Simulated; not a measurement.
With the unnamed program at the PBEsol level (PAW), In in the body-centred tetragonal structure (I4/mmm) relaxes to a = 3.373 Å, c = 4.493 Å. In has 12 nearest neighbours from 3.28 Å (cuboctahedral).

Electronic character: metallic (no gap).

Measured, for comparison: V (Å³/atom) 25.70 [static lattice; 0 K; as given in K. Lejaeghere, V. Van Speybroeck, G. Van Oost et al., Critical reviews in solid state and materials sciences (2013), arXiv:1204.2733] against 25.56. The calculation is for a static lattice.

Its axis ratio c/a = 1.33 departs by over 6 % from that of the usual cell of this phase: another minimum, or an error of the functional. Symmetry was held in the PBEsol relaxation; whether a distortion lowers the energy is not shown. Axis ratios of metals converge slowly with the k-mesh, so a and c are less sure than the volume. Spin–orbit coupling is left out wherever it is not named.

Potentials: the later of the program's two PAW sets.
